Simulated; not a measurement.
Problem. IrO2 (rutile, space group No. 136) is relaxed with PBE (plane waves, PAW). What lattice parameters of the conventional cell result?

Solution. a = 4.528 Å, c = 3.181 Å.

Problem. Give the free coordinates with the occupied sites.

Solution. In one choice of origin and axes:

| atom | site | symmetry | x | y | z |
|---|---|---|---|---|---|
| Ir | 2a | m.mm | 0.0000 | 0.0000 | 0.0000 |
| O | 4f | m.2m | 0.3086 | 0.3086 | 0.0000 |

Problem. Is it a metal or does it have a gap at this level?

Solution. No gap at this level.

Measured, for comparison: a (Å) 4.505 [room temperature; as given in Zenji Hiroi, Progress in Solid State Chemistry (2015), arXiv:1503.02262] against 4.528; c (Å) 3.159 [room temperature; as given in Zenji Hiroi, Progress in Solid State Chemistry (2015), arXiv:1503.02262] against 3.181. The calculation is for a static lattice.

Space group P4_2/mnm (rutile). The cell was relaxed with PBE under the symmetry of its start; of distortions, only those at the zone centre were tested. No spin polarisation was allowed. Spin–orbit coupling is left out wherever it is not named.

Potentials: the later of the program's two PAW sets.
